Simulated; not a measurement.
fcc Ca

Level of theory: PBEsol (PAW).

Settings: plane-wave cutoff 520 eV, 18×18×18 k mesh, Fermi–Dirac smearing 0.05 eV, scalar-relativistic PAW data made under PBE.

Cell (relaxed at this level):

Ca has the cubic space group Fm-3m (No. 225), the fcc (Cu type) structure, Pearson symbol cF4. Cell: a = b = c = 5.455 Å, α = β = γ = 90.00°. Ca on 4a is surrounded by 12 Ca at 3.857 Å (cuboctahedral). (Neighbours: up to the widest gap in distance over summed covalent radii, below 1.35, at either atom.)
(The calculation used a cell of 1 atom; values per cell refer to that cell.)

- bulk modulus = 18.0 GPa
- band gap = none
- pressure derivative B′ of the bulk modulus = 3.1

Measured, for comparison: bulk modulus 18.6 GPa (corrected for temperature and zero-point phonon effects, our sources range from 15.9 to 18.7; as tabulated in Levämäki et al. (2014), arXiv:1402.3671). Computed (rounded) less measured: bulk modulus not scored (sources differ).

The computed numbers hold no vibrational or temperature effects.

The result took about 40 core-seconds (a rough figure).
